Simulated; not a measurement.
ScCo₂ (cubic Laves (MgCu2 type), space group No. 227), DFT-PBE with PAW potentials, all energies at zero smearing, with the estimated change up to a 700 eV cutoff added, with one set of potentials and settings (totals compare only within such a set). Cell of 6 atoms (2 Sc, 4 Co): -24778.373 eV.

| element | reference phase | E (eV/atom) |
|---|---|---|
| Sc | P6_3/mmc, 2 atoms in the cell | -2135.8097 |
| Co | P6_3/mmc, 2 atoms in the cell, spin-polarised | -5126.1559 |

Formation energy per atom, worked out: (-24778.373 − 2×(-2135.8097) − 4×(-5126.1559))/6 = -0.355 eV/atom (-34 kJ per mol of atoms), at 0 K, without zero-point energy or fitted corrections.

Measured, for comparison: ΔH_f (eV/atom) -0.34 [room temperature; 298 K; as given in Amanda Wang, Ryan Kingsbury, Matthew McDermott et al., Scientific Reports (2021), doi:10.1038/s41598-021-94550-5] against -0.36. The calculation is for a static lattice.

Space group Fd-3m (cubic Laves (MgCu2 type)). The workflow started from a Materials Project entry (that database holds measured and hypothetical structures alike); the Crystallography Open Database files this formula in space group No. 227, but the cells were not matched. Its standing as an ambient phase is unchecked. The PBE relaxation kept the symmetry of its start, as lowered by the spin order; its stability against distortions is not shown here. The final state is ferrimagnetic, chosen from 4 collinear starts compared on coarse meshes (ties went to the first, and starts can fall back to one state), not a proven ground state. The references are the lowest solids computed at this level, not always the standard phases.

Potentials: the later of the program's two PAW sets.
